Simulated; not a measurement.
**ZnGa2Se4 (I-4, No. 82; cell taken from a computed entry)**

Level of theory: LDA (plane waves, PAW).

Numerical settings: plane-wave cutoff 520 eV, 10×10×10 k mesh, Fermi–Dirac smearing 0.01 eV, scalar-relativistic PAW data made under PBE.

Cell (relaxed with PBEsol):

Space group I-4 (No. 82); a = b = 5.507 Å, c = 10.857 Å, α = β = γ = 90.00°

```csv
atom,site,symmetry,x,y,z
Zn,2b,-4..,0.0000,0.0000,0.5000
Ga,2d,-4..,0.5000,0.0000,0.2500
Ga,2a,-4..,0.0000,0.0000,0.0000
Se,8g,1,0.2313,0.2638,0.1344
```
(The calculation used a cell of 7 atoms; values per cell refer to that cell.)

```
Quantity             Value
--------  ----------------
band gap  1.33 eV (direct)
```

Measured, for comparison: band gap 2.2 eV (temperature not stated, the source names no phase, no zero-point or thermal correction; as tabulated in Kim et al. (2020), doi:10.1038/s41597-020-00723-8).

Note: cell and atoms aren't relaxed at this level (largest force component 0.07 eV/Å, pressure -2.1 GPa); this cell isn't known to be the ambient phase, and symmetry holds it in the calculation.

Spin–orbit coupling is not included.

Static lattice: no zero-point or thermal effects.

It cost around 5 core-minutes (rough) of CPU time.

The program is a code for electronic structure.
